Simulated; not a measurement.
CaCl2 (Pnnm, No. 58), treated with LDA (plane waves, PAW).

Run with plane-wave cutoff 500 eV, 8×6×6 k mesh (along the axes of the cell as run), gaussian smearing 0.02 eV, scalar-relativistic PAW data made under PBE.

Computed at the level's own relaxed cell.

Question: Estimate the volume per atom and band gap that the calculation returns.

Answer: 
* **volume per atom**: 25.60 Å³/atom
* **band gap**: 5.16 eV (on the SCF k mesh)

Measured, for comparison: band gap 6.9 eV (temperature not stated, no zero-point or thermal correction; as tabulated in Aguado et al. (1999), arXiv:cond-mat/9901145). Computed (rounded) less measured: band gap -1.74 eV.

Note: the volume lies 9 % below that of the published cell.

Computed values are for the static lattice.

It cost roughly 6 core-minutes of CPU time.

The program is a quantum-chemistry and plane-wave code.
